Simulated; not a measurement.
A calculation on rutile GeO2 returned lattice constant a 4.495 Å, lattice parameter c 2.933 Å, equilibrium volume per atom 9.88 Å³/atom.

For reference: lattice constant a 4.397 Å (measured, temperature not stated, not corrected to a static lattice; as tabulated in Saito and Ono (2011), arXiv:1008.4998); lattice parameter c 2.862 Å (measured, room temperature, no zero-point or thermal correction; as tabulated in Hiroi (2015), arXiv:1503.02262).

Question: Which level of theory produced these numbers?
(A) rVV10
(B) PBE-D4
(C) PBE-D3(BJ)
(D) HSE06

Answer: A, rVV10

The others give: HSE06 4.408 Å, 2.862 Å, 9.27 Å³/atom; PBE-D3(BJ) 4.453 Å, 2.899 Å, 9.58 Å³/atom; PBE-D4 4.448 Å, 2.898 Å, 9.55 Å³/atom.

Unless a cell is named, each level is at its own relaxed cell (HSE06 9.27, PBE-D3(BJ) 9.58, PBE-D4 9.55, rVV10 9.88 Å³/atom).

The program's density-functional and Hartree–Fock values are scalar-relativistic unless marked +SOC, with PAW data made under PBE.
